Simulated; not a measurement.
## Vacancy formation energy of some simple (sp) metals

Method: r²SCAN (PAW). References are values drawn from measurements at high temperature, some the midpoints of printed ranges; the computed ones are for finite supercells of unlike sizes.

Values in eV.

```csv
solid,reference,r²SCAN,deviation (eV)
hcp Mg,0.73,0.87,+0.14
bcc Li,0.4†,0.56,+0.16
bcc Rb,0.3†,0.30,0.00
bcc Na,0.36†,0.42,+0.060
fcc Al,0.66†,0.84,+0.18
hcp Zn,0.54†,0.40,-0.14
bcc K,0.34†,0.34,0.00
fcc Pb,0.58†,0.31,-0.27
```

Over these 8 solids the mean deviation is +0.016 eV, the mean absolute deviation 0.12 eV (median 0.14 eV), and the worst case fcc Pb at -0.27 eV (its reference is marked and can be at fault); the value is too high in 4 of 8 cases.

Spin–orbit coupling is left out, also for the solids with elements from indium on (fcc Pb); its size isn't shown.

† marks references with one source in our tables, § those from which another value on file, of any temperature, differs by over 15 %.

Differences are worked out from the printed values.

Each level is taken at its own relaxed cell. The program's density-functional and Hartree–Fock values are scalar-relativistic unless marked +SOC, with PAW data made under PBE.

Of the class's solids with a reference value and a result at some level, none was set aside. Values held back for tests aren't counted. Layered and molecular crystals are counted apart. The metals Ce to Yb are counted apart.

References as tabulated in Garrity and Choudhary (2023), arXiv:2112.11585; Riffe and Christensen (2024), arXiv:2406.09527; Houze et al. (2007), arXiv:0708.0075.

The program is a quantum-chemistry and plane-wave code.
